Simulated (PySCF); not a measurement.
# r2SCAN/cc-pVTZ run of CS (carbon monosulfide)

Aim: the vertical ionisation energy of CS (carbon monosulfide) at r2SCAN/cc-pVTZ, from 2 runs. 

The results are computed with PySCF 2.14.0.

5 further runs of the same task are left out: 5 set aside as unsound or not needed.

**Experimental background.**

From NIST CCCBDB, for the gas: dipole moment 1.98 D.

The results are compared with them further down.

**1. The molecule**

CS has 2 atoms, charge 0, and is taken as a singlet. As SMILES, `[C-]#[S+]`. Geometry: the measured bond length.

Bond lengths: C1–S2 1.535 Å.

**2. A single-point energy at r2SCAN/cc-pVTZ**

job.py

```python
from pyscf import gto, dft

mol = gto.M(
    atom=[
    ('C', (0.000000, 0.000000, 0.000000)),
    ('S', (0.000000, 0.000000, 1.534941)),
],
    max_memory=1860,
    spin=0,
    verbose=3,
    charge=0,
    basis='cc-pvtz',
)

mf = dft.RKS(mol, xc='r2scan')
mf.grids.level = 5
mf.conv_tol = 1e-10
mf.kernel()
if not mf.converged:
    mf = mf.newton().run(mf.mo_coeff, mf.mo_occ)

energy = mf.e_tot
print('Final energy', energy)
```

Launch:

```
$ OMP_NUM_THREADS=1 python job.py
```

Output:

```text
converged SCF energy = -436.188147447496
Final energy -436.1881474474959
```

Wall time 6.9 s (1 thread of Arm Neoverse V1, shared host); peak memory 0.33 GiB.

**3. The doublet cation at the same level**

calc.py

```python
from pyscf import gto, dft

system = gto.M(
    atom='''
C        0.000000       0.000000       0.000000
S        0.000000       0.000000       1.534941
''',
    charge=1,
    basis='cc-pvtz',
    spin=1,
    verbose=4,
    max_memory=1860,
)

mf = dft.UKS(system, xc='r2scan')
mf.conv_tol = 1e-10
mf.grids.level = 5
mf.kernel()
if not mf.converged:
    mf = mf.newton().run(mf.mo_coeff, mf.mo_occ)

etot = mf.e_tot
print(f'total energy: {etot:.8f} hartree')
```

Launch:

```
$ OMP_NUM_THREADS=1 python calc.py
```

Output:

```text
PySCF version 2.14.0

[INPUT] num. atoms = 2
[INPUT] num. electrons = 21
[INPUT] charge = 1
[INPUT] spin (= nelec alpha-beta = 2S) = 1
[INPUT] symmetry False subgroup None
[INPUT] Mole.unit = angstrom
[INPUT] Symbol           X                Y                Z      unit          X                Y                Z       unit  Magmom
[INPUT]  1 C      0.000000000000   0.000000000000   0.000000000000 AA    0.000000000000   0.000000000000   0.000000000000 Bohr   0.0
[INPUT]  2 S      0.000000000000   0.000000000000   1.534941000000 AA    0.000000000000   0.000000000000   2.900618107366 Bohr   0.0

nuclear repulsion = 33.0963940948349
number of shells = 18
number of NR pGTOs = 101
number of NR cGTOs = 64
basis = cc-pvtz
ecp = {}

[... 37 lines left out ...]
WARN: HOMO -0.306425994270261 >= LUMO -0.306425994270265
[... 50 lines left out ...]
converged SCF energy = -435.775418161821  <S^2> = 0.84450592  2S+1 = 2.0923727
total energy: -435.77541816 hartree
```

Wall time 16 s (1 thread of Arm Neoverse V1, shared host); peak memory 0.34 GiB.

**4. Results**

Level: r2SCAN/cc-pVTZ.

| quantity | value |
| --- | --- |
| singlet CS: total energy | -436.18815 Eh |
| singlet CS: dipole moment | 1.90 D |
| singlet CS: HOMO energy | -7.68 eV |
| singlet CS: LUMO energy | -3.14 eV |
| singlet CS: HOMO–LUMO gap | 4.54 eV |
| doublet cation: total energy | -435.77542 Eh |
| doublet cation: HOMO energy (highest over α and β) | -17.27 eV |
| doublet cation: LUMO energy (lowest over α and β) | -14.01 eV |
| doublet cation: ⟨S²⟩ | 0.845 |
| vertical ionisation energy (to the doublet cation) | 11.231 eV |

**Reading.** Removing an electron at fixed nuclei costs 11.23 eV (1084 kJ/mol). −ε(HOMO) before ionisation, 7.68 eV, is 3.55 eV below this ionisation energy. At r2SCAN/cc-pVTZ: The measured dipole moment is 1.98 D (NIST CCCBDB); the computed value is 0.08 D (4 %) too low.
